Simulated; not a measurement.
# N2H (doublet): trial inputs and their diagnosis at a displaced geometry (v1)

3 inputs are run for N2H (doublet) as typed; the log has to tell whether the result can be used and what must change.

Method: the settings change from run to run; program: unnamed code, Gaussian basis.

13 further runs of the same task are left out: 1 for a mislabelled method, 4 that didn't finish, 8 set aside as unsound or not needed.

## 1. The geometry

The geometry is a PBE0/def2-TZVP stationary point (not a proven minimum) with its atoms shifted at random (size 0.040 Å).

3 atoms, charge 0, spin multiplicity 2.

Atoms are counted from 1 here; the program's logs count them from 0.

Bond lengths: N1–N2 1.173 Å, N1–H3 1.061 Å. Angles: N2–N1–H3 114.6°.

Geometry (Å):

```xyz
3
HN2
N    -0.00123   -0.12293    0.53788
N    -0.00207    0.06857   -0.61928
H     0.04590    0.75545    1.13116
```

## 2. Try 1

The input, in.yaml:

```yaml
crystal:
  periodic: [false, false, false]
  atoms:
    - {symbol: N, position_ang: [-0.001235, -0.122929, 0.537885]}
    - {symbol: N, position_ang: [-0.002068, 0.068566, -0.619285]}
    - {symbol: H, position_ang: [0.045896, 0.755446, 1.131164]}
basis:
  gaussian: {orbitals: def2-SVP}
magnetization: {spin_polarized: false, initial_magnetization: 1}
correlation: {method: fic_mrcisd_q, electrons: outside_noble_gas, active_space: {window: {electrons: 3, orbitals: 3}, states: [{multiplicity: 2, weights: [1, 1]}], root: 2}}
scf: {lower_state_search: full}
```

The run is started by

```console
> dft run in.yaml --threads 1 --pin off --events-out ev --progress --plain --max-ram 2393MiB
```

Output:

```text
Error: the active space averages no state 2, counted from zero
```

It took 0.03 s on 1 thread of Arm Neoverse V1, shared host.

What is wrong: The run was refused. The root asked for lies beyond the states averaged. Fix: average more states or name a lower root.

## 3. Try 2

The input, in.yaml:

```yaml
crystal:
  periodic: [false, false, false]
  atoms:
    - {symbol: N, position_ang: [-0.001235, -0.122929, 0.537885]}
    - {symbol: N, position_ang: [-0.002068, 0.068566, -0.619285]}
    - {symbol: H, position_ang: [0.045896, 0.755446, 1.131164]}
basis:
  gaussian: {orbitals: cc-pVDZ}
correlation: {method: sc_nevpt2, electrons: valence, active_space: {window: {electrons: 3, orbitals: 3}}}
magnetization: {spin_polarized: true, initial_magnetization: 1}
```

The command is unchanged.

Output:

```text
Error: invalid value for `correlation.active_space`: it starts from restricted Hartree–Fock orbitals; set hamiltonian.xc: hf without magnetization.spin_polarized
```

It took 0.03 s on 1 thread of Arm Neoverse V1, shared host.

**Diagnosis.** The run was refused. An active space is asked on unrestricted orbitals. Fix: drop spin_polarized: true.

## 4. Try 3

The input, in.yaml:

```yaml
crystal:
  periodic: [false, false, false]
  atoms:
    - {symbol: N, position_ang: [-0.001235, -0.122929, 0.537885]}
    - {symbol: N, position_ang: [-0.002068, 0.068566, -0.619285]}
    - {symbol: H, position_ang: [0.045896, 0.755446, 1.131164]}
basis:
  gaussian: {orbitals: cc-pVDZ}
magnetization: {spin_polarized: false, initial_magnetization: 9}
correlation: {method: ccsdt, electrons: valence}
accuracy: high
scf: {lower_state_search: full}
```

The command is unchanged.

Output, shortened:

```text
Functional definition: HF
  name "HF"
  cite "Fock, Z. Phys. 61, 126 (1930) doi:10.1007/BF01340294"
  parent pbe
[...]
684 factors; integrals over basis functions are off by at most 2.8e-9 eV
[...]
mean field -2923.57072595 eV, -107.4392425112 hartree, gradient 1.9e-8 eV, S^2 24.750000; 8 other end points of the search recorded, 0 dependent functions left out
determinant -2923.57072595 eV, -107.4392425112 hartree, with singles and doubles -2927.13438730 eV, -107.5702046505 hartree
determinant -2920.96725102 eV, -107.3435665723 hartree, with singles and doubles -2924.75128385 eV, -107.4826272138 hartree
determinant -2920.15418921 eV, -107.3136871017 hartree, with singles and doubles -2923.99601517 eV, -107.4548716017 hartree
2 core orbitals not correlated: weight in the atoms' cores, before any rotation towards them, 1.000 or more for the frozen orbitals, at most 0.000 for the correlated occupied ones
reference -2923.57072595 eV, -107.4392425112 hartree; 10, 1 occupied and 21, 30 virtual orbitals, 684 factors
second order -2.93582542 eV of doubles, -0.09779915 eV of singles
cycle   1  -3.43255436 eV  change   -4.0e-1 eV  update   4.1e-2
[...]
cycle  23  -3.62117558 eV  change   2.9e-10 eV  update   1.3e-9
Total energy: -2927.19190153 eV, -107.5723182593 hartree
```

It took 6 s on 1 thread of Arm Neoverse V1, shared host.

Diagnosis: The run converged, which proves nothing about the input. Far too many unpaired electrons are asked for. Its energy belongs to the state of multiplicity 10, not to the doublet that was meant. Fix: set initial_magnetization to that of the wanted state.

## 5. Summary

```csv
try,level,ended,cause,time
1,"MRCISD+Q(3,3)/def2-SVP",refused,the root asked for lies beyond the states averaged,0.03 s
2,"NEVPT2(3,3)/cc-pVDZ",refused,an active space is asked on unrestricted orbitals,0.03 s
3,CCSDT on ROHF/cc-pVDZ,converged,far too many unpaired electrons are asked for,6 s
```

2 refused, 1 converged. The input that converges on a wrong geometry or spin is the dangerous one: no error points at it, so geometry and ⟨S²⟩ have to be checked.
